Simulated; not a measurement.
1T (CdI2-type) TiSe₂ (undistorted form, which takes a superstructure on cooling), treated with r²SCAN (plane waves, PAW).

Run with plane-wave cutoff 500 eV, 18×18×8 k mesh (along the axes of the cell as run), Fermi–Dirac smearing 0.05 eV, no spin polarisation, scalar-relativistic PAW data made under PBE.

Computed at the level's own relaxed cell.

What does this level give for the volume per atom, lattice constant a and lattice parameter c?


volume per atom: 23.11 Å³/atom
lattice constant a: 3.561 Å
lattice parameter c: 6.312 Å

Measured, for comparison: lattice constant a 3.536 Å (temperature not stated, not corrected to a static lattice; as tabulated in Björkman (2014), arXiv:1406.2436); lattice parameter c 5.996 Å (temperature not stated, zero-point anharmonic expansion removed (computed with revB86b-DF2); no thermal correction; as tabulated in Björkman (2014), arXiv:1406.2436). Computed (rounded) less measured: lattice constant a +0.7 %, lattice parameter c +5.3 %.

Note: the cell comes from a level without a dispersion term, which matters for the spacing of layers, chains or molecules; the cell has widely spaced layers and the level no dispersion term, so their spacing and the moduli can rest on weak binding.

The computed numbers hold no vibrational or temperature effects.

Cost on a shared machine: around 8 core-minutes (rough).
